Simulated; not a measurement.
# CH3+ (triplet): B97M-V, PBE0 over a scan of the distance C1–H3, cc-pVDZ

Aim: run CH3+ (triplet) with these functionals over a scan of the distance C1–H3, and hold them against the top wave-function level at the same points.

Program: an electronic-structure code, Gaussian basis. Level of theory: cc-pVDZ, all electrons in the functionals. These are calculated values, not measurements.

To be run: B97M-V, PBE0, at 0.860 Å; 0.982 Å; 1.083 Å; 1.199 Å; 1.341 Å; 1.462 Å; 1.760 Å; 2.041 Å; 2.351 Å; 2.862 Å; 3.603 Å.

14 further runs of the same task are left out: 11 that didn't finish, 3 set aside as unsound or not needed.

## Step 1: The system

The geometry derives from a PBE0/def2-TZVP stationary point (not a proven minimum). One bond is set to the value named and the two fragments are kept rigid.

4 atoms, charge 1, spin multiplicity 3.

Atoms are counted from 1 here; the program's logs count them from 0.

Bond lengths: C1–H2 1.170 Å, C1–H3 1.083 Å, C1–H4 1.170 Å. Angles: H2–C1–H3 144.3°, H2–C1–H4 71.5°, H3–C1–H4 144.3°.

No dispersion term is added; B97M-V holds VV10 nonlocal correlation.

The geometry shown and the zero of energy belong to the point 1.083 Å. The yardstick, FCI, and other wave-function levels (R restricted, U unrestricted, valence and pair active spaces) come from earlier runs.

## Step 2: B97M-V, 0.860 Å

in.yaml reads:

```yaml
crystal:
  periodic: [false, false, false]
  atoms:
    - {symbol: C, position_ang: [0.000000, 0.000000, 0.069728]}
    - {symbol: H, position_ang: [0.000000, 0.683459, -0.880307]}
    - {symbol: H, position_ang: [0.000000, 0.000000, 0.929728]}
    - {symbol: H, position_ang: [0.000000, -0.683459, -0.880307]}
basis:
  gaussian: {orbitals: cc-pVDZ}
total_charge: 1
magnetization: {spin_polarized: true, initial_magnetization: 2}
hamiltonian: {xc: {name: B97M-V}}
```

The run is started by

```sh
$ dft run in.yaml --threads 1 --pin off --events-out ev --progress --plain --max-ram 2393MiB
```

Standard output, shortened:

```text
Functional definition: B97M-V
  name "B97M-V"
  cite "Mardirossian & Head-Gordon, J. Chem. Phys. 142, 074111 (2015) doi:10.1063/1.4907719"
  cite "Becke, J. Chem. Phys. 107, 8554 (1997) doi:10.1063/1.475007"
  cite "Vydrov & Van Voorhis, J. Chem. Phys. 133, 244103 (2010) doi:10.1063/1.3521275"
  # Of w^i u^j: cxij and so on, Table III.
[...]
  gx(w, u) = cx00 + cx01*u + cx02*u^2 + (cx10 + cx11*u)*w
  gss(w, u) = css00 + css02*u^2 + css10*w + (css32*w^3 + css42*w^4)*u^2
  gos(w, u) = cos00 + cos01*u + cos03*u^3 + cos10*w + cos32*w^3*u^2
[...]
      + integral(e_c_pw_mod_opposite_spin*gos(b97_w_opposite, b97_u_opposite)) + vv10(b, c)
354 factors; their error is unknown
[...]
mean field -1068.88726894 eV, -39.2808826158 hartree, gradient 2.5e-5 eV, S^2 2.007333; 0 other end points of the search recorded, 0 dependent functions left out
reference -1068.88729730 eV, -39.2808836580 hartree; 5, 3 occupied and 24, 26 virtual orbitals, 354 factors
Total energy: -1068.88729730 eV, -39.2808836580 hartree
```

Run time: 1.8 s. Hardware: 1 thread of Intel Xeon Platinum 8488C, shared host.

From the report: ⟨S²⟩ of the determinant 2.007 (pure triplet: 2.00).

## Step 3: B97M-V, 0.982 Å

in.yaml reads:

```yaml
crystal:
  periodic: [false, false, false]
  atoms:
    - {symbol: C, position_ang: [0.000000, 0.000000, 0.061549]}
    - {symbol: H, position_ang: [0.000000, 0.683459, -0.888486]}
    - {symbol: H, position_ang: [0.000000, 0.000000, 1.043549]}
    - {symbol: H, position_ang: [0.000000, -0.683459, -0.888486]}
basis:
  gaussian: {orbitals: cc-pVDZ}
total_charge: 1
magnetization: {spin_polarized: true, initial_magnetization: 2}
hamiltonian: {xc: {name: B97M-V}}
```

Launched as before.

Standard output, shortened:

```text
Functional definition: B97M-V
  name "B97M-V"
  cite "Mardirossian & Head-Gordon, J. Chem. Phys. 142, 074111 (2015) doi:10.1063/1.4907719"
  cite "Becke, J. Chem. Phys. 107, 8554 (1997) doi:10.1063/1.475007"
  cite "Vydrov & Van Voorhis, J. Chem. Phys. 133, 244103 (2010) doi:10.1063/1.3521275"
  # Of w^i u^j: cxij and so on, Table III.
[...]
  gx(w, u) = cx00 + cx01*u + cx02*u^2 + (cx10 + cx11*u)*w
[...]
  gos(w, u) = cos00 + cos01*u + cos03*u^3 + cos10*w + cos32*w^3*u^2
[...]
      + integral(e_c_pw_mod_opposite_spin*gos(b97_w_opposite, b97_u_opposite)) + vv10(b, c)
354 factors; their error is unknown
[...]
mean field -1070.16446245 eV, -39.3278186116 hartree, gradient 1.7e-5 eV, S^2 2.008514; 0 other end points of the search recorded, 0 dependent functions left out
reference -1070.16449051 eV, -39.3278196428 hartree; 5, 3 occupied and 24, 26 virtual orbitals, 354 factors
Total energy: -1070.16449051 eV, -39.3278196428 hartree
```

Run time: 1.2 s. Hardware: 1 thread of Intel Xeon Platinum 8488C, shared host.

From the report: ⟨S²⟩ of the determinant 2.009 (pure triplet: 2.00).

## Step 4: B97M-V, 1.083 Å

in.yaml reads:

```yaml
crystal:
  periodic: [false, false, false]
  atoms:
    - {symbol: C, position_ang: [0.000000, 0.000000, 0.054784]}
    - {symbol: H, position_ang: [0.000000, 0.683459, -0.895251]}
    - {symbol: H, position_ang: [0.000000, 0.000000, 1.137696]}
    - {symbol: H, position_ang: [0.000000, -0.683459, -0.895251]}
basis:
  gaussian: {orbitals: cc-pVDZ}
total_charge: 1
magnetization: {spin_polarized: true, initial_magnetization: 2}
hamiltonian: {xc: {name: B97M-V}}
```

The command is unchanged.

Standard output, shortened:

```text
Functional definition: B97M-V
  name "B97M-V"
  cite "Mardirossian & Head-Gordon, J. Chem. Phys. 142, 074111 (2015) doi:10.1063/1.4907719"
  cite "Becke, J. Chem. Phys. 107, 8554 (1997) doi:10.1063/1.475007"
  cite "Vydrov & Van Voorhis, J. Chem. Phys. 133, 244103 (2010) doi:10.1063/1.3521275"
  # Of w^i u^j: cxij and so on, Table III.
[...]
  gx(w, u) = cx00 + cx01*u + cx02*u^2 + (cx10 + cx11*u)*w
[...]
  gos(w, u) = cos00 + cos01*u + cos03*u^3 + cos10*w + cos32*w^3*u^2
[...]
      + integral(e_c_pw_mod_opposite_spin*gos(b97_w_opposite, b97_u_opposite)) + vv10(b, c)
354 factors; their error is unknown
[...]
mean field -1070.41740421 eV, -39.3371140499 hartree, gradient 1.8e-5 eV, S^2 2.010131; 0 other end points of the search recorded, 0 dependent functions left out
reference -1070.41743230 eV, -39.3371150819 hartree; 5, 3 occupied and 24, 26 virtual orbitals, 354 factors
Total energy: -1070.41743230 eV, -39.3371150819 hartree
```

Wall time 22 s (1 thread of Intel Xeon Platinum 8488C, shared host).

From the report: ⟨S²⟩ of the determinant 2.010 (pure triplet: 2.00).

## Step 5: B97M-V, 1.199 Å

in.yaml reads:

```yaml
crystal:
  periodic: [false, false, false]
  atoms:
    - {symbol: C, position_ang: [0.000000, 0.000000, 0.047001]}
    - {symbol: H, position_ang: [0.000000, 0.683459, -0.903034]}
    - {symbol: H, position_ang: [0.000000, 0.000000, 1.246001]}
    - {symbol: H, position_ang: [0.000000, -0.683459, -0.903034]}
basis:
  gaussian: {orbitals: cc-pVDZ}
total_charge: 1
magnetization: {spin_polarized: true, initial_magnetization: 2}
hamiltonian: {xc: {name: B97M-V}}
```

Same command.

Standard output, shortened:

```text
Functional definition: B97M-V
  name "B97M-V"
  cite "Mardirossian & Head-Gordon, J. Chem. Phys. 142, 074111 (2015) doi:10.1063/1.4907719"
  cite "Becke, J. Chem. Phys. 107, 8554 (1997) doi:10.1063/1.475007"
  cite "Vydrov & Van Voorhis, J. Chem. Phys. 133, 244103 (2010) doi:10.1063/1.3521275"
  # Of w^i u^j: cxij and so on, Table III.
[...]
  gx(w, u) = cx00 + cx01*u + cx02*u^2 + (cx10 + cx11*u)*w
[...]
  gos(w, u) = cos00 + cos01*u + cos03*u^3 + cos10*w + cos32*w^3*u^2
[...]
      + integral(e_c_pw_mod_opposite_spin*gos(b97_w_opposite, b97_u_opposite)) + vv10(b, c)
354 factors; their error is unknown
[...]
mean field -1070.22997299 eV, -39.3302260796 hartree, gradient 2.8e-5 eV, S^2 2.013165; 0 other end points of the search recorded, 0 dependent functions left out
reference -1070.23000139 eV, -39.3302271231 hartree; 5, 3 occupied and 24, 26 virtual orbitals, 354 factors
Total energy: -1070.23000139 eV, -39.3302271231 hartree
```

Wall time 1.2 s (1 thread of Intel Xeon Platinum 8488C, shared host).

From the report: ⟨S²⟩ of the determinant 2.013 (pure triplet: 2.00).

From 1.083 Å: +0.187 eV.

## Step 6: B97M-V, 1.341 Å

in.yaml reads:

```yaml
crystal:
  periodic: [false, false, false]
  atoms:
    - {symbol: C, position_ang: [0.000000, 0.000000, 0.037481]}
    - {symbol: H, position_ang: [0.000000, 0.683459, -0.912554]}
    - {symbol: H, position_ang: [0.000000, 0.000000, 1.378481]}
    - {symbol: H, position_ang: [0.000000, -0.683459, -0.912554]}
basis:
  gaussian: {orbitals: cc-pVDZ}
total_charge: 1
magnetization: {spin_polarized: true, initial_magnetization: 2}
hamiltonian: {xc: {name: B97M-V}}
```

Same command.

Standard output, shortened:

```text
Functional definition: B97M-V
  name "B97M-V"
  cite "Mardirossian & Head-Gordon, J. Chem. Phys. 142, 074111 (2015) doi:10.1063/1.4907719"
  cite "Becke, J. Chem. Phys. 107, 8554 (1997) doi:10.1063/1.475007"
  cite "Vydrov & Van Voorhis, J. Chem. Phys. 133, 244103 (2010) doi:10.1063/1.3521275"
  # Of w^i u^j: cxij and so on, Table III.
[...]
  gx(w, u) = cx00 + cx01*u + cx02*u^2 + (cx10 + cx11*u)*w
[...]
  gos(w, u) = cos00 + cos01*u + cos03*u^3 + cos10*w + cos32*w^3*u^2
[...]
      + integral(e_c_pw_mod_opposite_spin*gos(b97_w_opposite, b97_u_opposite)) + vv10(b, c)
354 factors; their error is unknown
[...]
mean field -1069.66439415 eV, -39.3094414403 hartree, gradient 1.6e-5 eV, S^2 2.019527; 0 other end points of the search recorded, 0 dependent functions left out
reference -1069.66442326 eV, -39.3094425101 hartree; 5, 3 occupied and 24, 26 virtual orbitals, 354 factors
Total energy: -1069.66442326 eV, -39.3094425101 hartree
```

It took 1.1 s on 1 thread of Intel Xeon Platinum 8488C, shared host.

From the report: ⟨S²⟩ of the determinant 2.020 (pure triplet: 2.00).

From 1.083 Å: +0.753 eV.

## Step 7: B97M-V, 1.462 Å

in.yaml reads:

```yaml
crystal:
  periodic: [false, false, false]
  atoms:
    - {symbol: C, position_ang: [0.000000, 0.000000, 0.029369]}
    - {symbol: H, position_ang: [0.000000, 0.683459, -0.920666]}
    - {symbol: H, position_ang: [0.000000, 0.000000, 1.491369]}
    - {symbol: H, position_ang: [0.000000, -0.683459, -0.920666]}
basis:
  gaussian: {orbitals: cc-pVDZ}
total_charge: 1
magnetization: {spin_polarized: true, initial_magnetization: 2}
hamiltonian: {xc: {name: B97M-V}}
```

The command is unchanged.

Standard output, shortened:

```text
Functional definition: B97M-V
  name "B97M-V"
  cite "Mardirossian & Head-Gordon, J. Chem. Phys. 142, 074111 (2015) doi:10.1063/1.4907719"
  cite "Becke, J. Chem. Phys. 107, 8554 (1997) doi:10.1063/1.475007"
  cite "Vydrov & Van Voorhis, J. Chem. Phys. 133, 244103 (2010) doi:10.1063/1.3521275"
  # Of w^i u^j: cxij and so on, Table III.
[...]
  gx(w, u) = cx00 + cx01*u + cx02*u^2 + (cx10 + cx11*u)*w
[...]
  gos(w, u) = cos00 + cos01*u + cos03*u^3 + cos10*w + cos32*w^3*u^2
[...]
      + integral(e_c_pw_mod_opposite_spin*gos(b97_w_opposite, b97_u_opposite)) + vv10(b, c)
354 factors; their error is unknown
[...]
mean field -1069.07547396 eV, -39.2877990228 hartree, gradient 3.5e-5 eV, S^2 2.028772; 0 other end points of the search recorded, 0 dependent functions left out
reference -1069.07550383 eV, -39.2878001205 hartree; 5, 3 occupied and 24, 26 virtual orbitals, 354 factors
Total energy: -1069.07550383 eV, -39.2878001205 hartree
```

It took 1.8 s on 1 thread of Intel Xeon Platinum 8488C, shared host.

From the report: ⟨S²⟩ of the determinant 2.029 (pure triplet: 2.00).

From 1.083 Å: +1.342 eV.

## Step 8: B97M-V, 1.760 Å

in.yaml reads:

```yaml
crystal:
  periodic: [false, false, false]
  atoms:
    - {symbol: C, position_ang: [0.000000, 0.000000, 0.009391]}
    - {symbol: H, position_ang: [0.000000, 0.683459, -0.940644]}
    - {symbol: H, position_ang: [0.000000, 0.000000, 1.769391]}
    - {symbol: H, position_ang: [0.000000, -0.683459, -0.940644]}
basis:
  gaussian: {orbitals: cc-pVDZ}
total_charge: 1
magnetization: {spin_polarized: true, initial_magnetization: 2}
hamiltonian: {xc: {name: B97M-V}}
```

Launched as before.

Standard output, shortened:

```text
Functional definition: B97M-V
  name "B97M-V"
  cite "Mardirossian & Head-Gordon, J. Chem. Phys. 142, 074111 (2015) doi:10.1063/1.4907719"
  cite "Becke, J. Chem. Phys. 107, 8554 (1997) doi:10.1063/1.475007"
  cite "Vydrov & Van Voorhis, J. Chem. Phys. 133, 244103 (2010) doi:10.1063/1.3521275"
  # Of w^i u^j: cxij and so on, Table III.
[...]
  gx(w, u) = cx00 + cx01*u + cx02*u^2 + (cx10 + cx11*u)*w
[...]
  gos(w, u) = cos00 + cos01*u + cos03*u^3 + cos10*w + cos32*w^3*u^2
[...]
      + integral(e_c_pw_mod_opposite_spin*gos(b97_w_opposite, b97_u_opposite)) + vv10(b, c)
354 factors; their error is unknown
[...]
mean field -1067.69082006 eV, -39.2369139305 hartree, gradient 2.6e-5 eV, S^2 2.092778; 4 other end points of the search recorded, 0 dependent functions left out
reference -1067.69085216 eV, -39.2369151100 hartree; 5, 3 occupied and 24, 26 virtual orbitals, 354 factors
Total energy: -1067.69085216 eV, -39.2369151100 hartree
```

Wall time 2.7 s (1 thread of Intel Xeon Platinum 8488C, shared host).

From the report: ⟨S²⟩ of the determinant 2.093 (pure triplet: 2.00).

From 1.083 Å: +2.727 eV.

## Step 9: B97M-V, 2.041 Å

in.yaml reads:

```yaml
crystal:
  periodic: [false, false, false]
  atoms:
    - {symbol: C, position_ang: [0.000000, 0.000000, -0.009448]}
    - {symbol: H, position_ang: [0.000000, 0.683459, -0.959483]}
    - {symbol: H, position_ang: [0.000000, 0.000000, 2.031552]}
    - {symbol: H, position_ang: [0.000000, -0.683459, -0.959483]}
basis:
  gaussian: {orbitals: cc-pVDZ}
total_charge: 1
magnetization: {spin_polarized: true, initial_magnetization: 2}
hamiltonian: {xc: {name: B97M-V}}
```

Same command.

Standard output, shortened:

```text
Functional definition: B97M-V
  name "B97M-V"
  cite "Mardirossian & Head-Gordon, J. Chem. Phys. 142, 074111 (2015) doi:10.1063/1.4907719"
  cite "Becke, J. Chem. Phys. 107, 8554 (1997) doi:10.1063/1.475007"
  cite "Vydrov & Van Voorhis, J. Chem. Phys. 133, 244103 (2010) doi:10.1063/1.3521275"
  # Of w^i u^j: cxij and so on, Table III.
[...]
  gx(w, u) = cx00 + cx01*u + cx02*u^2 + (cx10 + cx11*u)*w
[...]
  gos(w, u) = cos00 + cos01*u + cos03*u^3 + cos10*w + cos32*w^3*u^2
[...]
      + integral(e_c_pw_mod_opposite_spin*gos(b97_w_opposite, b97_u_opposite)) + vv10(b, c)
354 factors; their error is unknown
[...]
mean field -1066.72674476 eV, -39.2014848166 hartree, gradient 2.0e-6 eV, S^2 2.260859; 4 other end points of the search recorded, 0 dependent functions left out
reference -1066.72677924 eV, -39.2014860837 hartree; 5, 3 occupied and 24, 26 virtual orbitals, 354 factors
Total energy: -1066.72677924 eV, -39.2014860837 hartree
```

Run time: 3.1 s. Hardware: 1 thread of Intel Xeon Platinum 8488C, shared host.

From the report: ⟨S²⟩ of the determinant 2.261 (pure triplet: 2.00).

From 1.083 Å: +3.691 eV.

## Step 10: B97M-V, 2.351 Å

in.yaml reads:

```yaml
crystal:
  periodic: [false, false, false]
  atoms:
    - {symbol: C, position_ang: [0.000000, 0.000000, -0.030231]}
    - {symbol: H, position_ang: [0.000000, 0.683459, -0.980266]}
    - {symbol: H, position_ang: [0.000000, 0.000000, 2.320769]}
    - {symbol: H, position_ang: [0.000000, -0.683459, -0.980266]}
basis:
  gaussian: {orbitals: cc-pVDZ}
total_charge: 1
magnetization: {spin_polarized: true, initial_magnetization: 2}
hamiltonian: {xc: {name: B97M-V}}
```

Launched as before.

Standard output, shortened:

```text
Functional definition: B97M-V
  name "B97M-V"
  cite "Mardirossian & Head-Gordon, J. Chem. Phys. 142, 074111 (2015) doi:10.1063/1.4907719"
  cite "Becke, J. Chem. Phys. 107, 8554 (1997) doi:10.1063/1.475007"
  cite "Vydrov & Van Voorhis, J. Chem. Phys. 133, 244103 (2010) doi:10.1063/1.3521275"
  # Of w^i u^j: cxij and so on, Table III.
[...]
  gx(w, u) = cx00 + cx01*u + cx02*u^2 + (cx10 + cx11*u)*w
[...]
  gos(w, u) = cos00 + cos01*u + cos03*u^3 + cos10*w + cos32*w^3*u^2
[...]
      + integral(e_c_pw_mod_opposite_spin*gos(b97_w_opposite, b97_u_opposite)) + vv10(b, c)
354 factors; their error is unknown
[...]
mean field -1066.18565015 eV, -39.1815999564 hartree, gradient 1.5e-5 eV, S^2 2.005441; 12 other end points of the search recorded, 0 dependent functions left out
reference -1066.18568749 eV, -39.1816013287 hartree; 5, 3 occupied and 24, 26 virtual orbitals, 354 factors
Total energy: -1066.18568749 eV, -39.1816013287 hartree
```

Wall time 9 s (1 thread of Intel Xeon Platinum 8488C, shared host).

From the report: ⟨S²⟩ of the determinant 2.005 (pure triplet: 2.00).

From 1.083 Å: +4.232 eV.

## Step 11: B97M-V, 2.862 Å

in.yaml reads:

```yaml
crystal:
  periodic: [false, false, false]
  atoms:
    - {symbol: C, position_ang: [0.000000, 0.000000, -0.064489]}
    - {symbol: H, position_ang: [0.000000, 0.683459, -1.014524]}
    - {symbol: H, position_ang: [0.000000, 0.000000, 2.797511]}
    - {symbol: H, position_ang: [0.000000, -0.683459, -1.014524]}
basis:
  gaussian: {orbitals: cc-pVDZ}
total_charge: 1
magnetization: {spin_polarized: true, initial_magnetization: 2}
hamiltonian: {xc: {name: B97M-V}}
```

The command is unchanged.

Standard output, shortened:

```text
Functional definition: B97M-V
  name "B97M-V"
  cite "Mardirossian & Head-Gordon, J. Chem. Phys. 142, 074111 (2015) doi:10.1063/1.4907719"
  cite "Becke, J. Chem. Phys. 107, 8554 (1997) doi:10.1063/1.475007"
  cite "Vydrov & Van Voorhis, J. Chem. Phys. 133, 244103 (2010) doi:10.1063/1.3521275"
  # Of w^i u^j: cxij and so on, Table III.
[...]
  gx(w, u) = cx00 + cx01*u + cx02*u^2 + (cx10 + cx11*u)*w
[...]
  gos(w, u) = cos00 + cos01*u + cos03*u^3 + cos10*w + cos32*w^3*u^2
[...]
      + integral(e_c_pw_mod_opposite_spin*gos(b97_w_opposite, b97_u_opposite)) + vv10(b, c)
354 factors; their error is unknown
[...]
mean field -1066.45482264 eV, -39.1914918628 hartree, gradient 1.8e-5 eV, S^2 2.005446; 13 other end points of the search recorded, 0 dependent functions left out
reference -1066.45486133 eV, -39.1914932847 hartree; 5, 3 occupied and 24, 26 virtual orbitals, 354 factors
Total energy: -1066.45486133 eV, -39.1914932847 hartree
```

Run time: 12 s. Hardware: 1 thread of Intel Xeon Platinum 8488C, shared host.

From the report: ⟨S²⟩ of the determinant 2.005 (pure triplet: 2.00).

From 1.083 Å: +3.963 eV.

## Step 12: B97M-V, 3.603 Å

in.yaml reads:

```yaml
crystal:
  periodic: [false, false, false]
  atoms:
    - {symbol: C, position_ang: [0.000000, 0.000000, -0.114167]}
    - {symbol: H, position_ang: [0.000000, 0.683459, -1.064202]}
    - {symbol: H, position_ang: [0.000000, 0.000000, 3.488833]}
    - {symbol: H, position_ang: [0.000000, -0.683459, -1.064202]}
basis:
  gaussian: {orbitals: cc-pVDZ}
total_charge: 1
magnetization: {spin_polarized: true, initial_magnetization: 2}
hamiltonian: {xc: {name: B97M-V}}
```

Launched as before.

Standard output, shortened:

```text
Functional definition: B97M-V
  name "B97M-V"
  cite "Mardirossian & Head-Gordon, J. Chem. Phys. 142, 074111 (2015) doi:10.1063/1.4907719"
  cite "Becke, J. Chem. Phys. 107, 8554 (1997) doi:10.1063/1.475007"
  cite "Vydrov & Van Voorhis, J. Chem. Phys. 133, 244103 (2010) doi:10.1063/1.3521275"
  # Of w^i u^j: cxij and so on, Table III.
[...]
  gx(w, u) = cx00 + cx01*u + cx02*u^2 + (cx10 + cx11*u)*w
[...]
  gos(w, u) = cos00 + cos01*u + cos03*u^3 + cos10*w + cos32*w^3*u^2
[...]
      + integral(e_c_pw_mod_opposite_spin*gos(b97_w_opposite, b97_u_opposite)) + vv10(b, c)
354 factors; their error is unknown
[...]
mean field -1066.63165300 eV, -39.1979902587 hartree, gradient 1.2e-5 eV, S^2 2.005630; 15 other end points of the search recorded, 0 dependent functions left out
reference -1066.63169380 eV, -39.1979917582 hartree; 5, 3 occupied and 24, 26 virtual orbitals, 354 factors
Total energy: -1066.63169380 eV, -39.1979917582 hartree
```

Run time: 10 s. Hardware: 1 thread of Intel Xeon Platinum 8488C, shared host.

From the report: ⟨S²⟩ of the determinant 2.006 (pure triplet: 2.00).

From 1.083 Å: +3.786 eV.

## Step 13: PBE0, 0.860 Å

in.yaml reads:

```yaml
crystal:
  periodic: [false, false, false]
  atoms:
    - {symbol: C, position_ang: [0.000000, 0.000000, 0.069728]}
    - {symbol: H, position_ang: [0.000000, 0.683459, -0.880307]}
    - {symbol: H, position_ang: [0.000000, 0.000000, 0.929728]}
    - {symbol: H, position_ang: [0.000000, -0.683459, -0.880307]}
basis:
  gaussian: {orbitals: cc-pVDZ}
total_charge: 1
magnetization: {spin_polarized: true, initial_magnetization: 2}
hamiltonian: {xc: {name: PBE0}}
output: {forces: true, orbitals: {seedname: orbitals}}
```

The command is unchanged.

Standard output:

```text
Functional definition: PBE0
  name "PBE0"
  cite "Adamo & Barone, J. Chem. Phys. 110, 6158 (1999) doi:10.1063/1.478522"
  cite "Perdew, Burke & Ernzerhof, Phys. Rev. Lett. 77, 3865 (1996) doi:10.1103/PhysRevLett.77.3865"
  parent pbe
  parameter a = 0.25
  parameter kappa = 0.804
  parameter beta = 0.06672455060314922
  exchange = (1 - a)*pbe_x(kappa = kappa, mu = beta*pi^2/3) + a*exact_x
  correlation = pbe_c(beta = beta)
260 factors; integrals over basis functions are off by at most 1.7e-3 eV
mean field evaluation 1: about -1064.4189 eV, gradient 2.4e1 eV
mean field evaluation 2: about -1066.1769 eV, gradient 1.6e1 eV
mean field evaluation 4: about -1067.6134 eV, gradient 6.4e-2 eV
mean field evaluation 8: about -1067.6142 eV, gradient 4.6e-4 eV
mean field -1067.61420170 eV, -39.2340982576 hartree, gradient 4.4e-5 eV, S^2 2.005459; 0 other end points of the search recorded, 0 dependent functions left out
the calculation of the forces begins
reference -1067.61421646 eV, -39.2340988000 hartree; 5, 3 occupied and 24, 26 virtual orbitals, 260 factors
Total energy: -1067.61421646 eV, -39.2340988000 hartree
Atom 0 at     0.000000     0.000000     0.069728 Å, force     0.000000    -0.000000   -17.184243 eV/Å
Atom 1 at     0.000000     0.683459    -0.880307 Å, force    -0.000000     0.024855    -0.020481 eV/Å
Atom 2 at     0.000000     0.000000     0.929728 Å, force    -0.000000     0.000000    17.225205 eV/Å
Atom 3 at     0.000000    -0.683459    -0.880307 Å, force    -0.000000    -0.024855    -0.020481 eV/Å
Dipole moment:    -0.000000    -0.000000    -0.364698 e Å
```

Wall time 0.57 s (1 thread of Intel Xeon Platinum 8488C, shared host).

From the report: ⟨S²⟩ of the determinant 2.005 (pure triplet: 2.00).

(Part 1 of 3 ends here.)
